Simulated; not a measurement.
With LDA in a plane-wave PAW code, Si2W in the MoSi2 or CaC2 type structure (I4/mmm) relaxes to a = 3.186 Å, c = 7.772 Å. Against the elements it lies at -0.44 eV/atom, with no fitted shifts.

Electronic character: metallic (no gap).

An equation-of-state fit gives a bulk modulus of 238 GPa. The highest mode at Γ lies at 451 cm^-1.

Measured, for comparison: a (Å) 3.214 [temperature not stated; as given in Orest Pavlosiuk, Przemysław Wojciech Swatek, Jian-Ping Wang et al., Physical review. B. (2022), arXiv:2202.05362] against 3.186; c (Å) 7.831 [temperature not stated; as given in Orest Pavlosiuk, Przemysław Wojciech Swatek, Jian-Ping Wang et al., Physical review. B. (2022), arXiv:2202.05362] against 7.772; ΔH_f (eV/atom) -0.28 [room temperature; 298 K; as given in Amanda Wang, Ryan Kingsbury, Matthew McDermott et al., Scientific Reports (2021), doi:10.1038/s41598-021-94550-5] against -0.44. The calculation is for a static lattice.

The cell was relaxed with LDA under the symmetry of its start. No spin polarisation was allowed. As this level gives no gap, phonon frequencies hold no LO–TO term and depend on the k-mesh and smearing (Fermi–Dirac, 0.1 eV here). The references are the lowest solids computed at this level, not always the standard phases. Scalar-relativistic: spin–orbit coupling is off unless named, which matters more the heavier the elements.

Potentials: the earlier of the program's two PAW sets. The files were generated under PBE; for other functionals the program regenerates the frozen cores, and for LDA and PBEsol the local potential too.
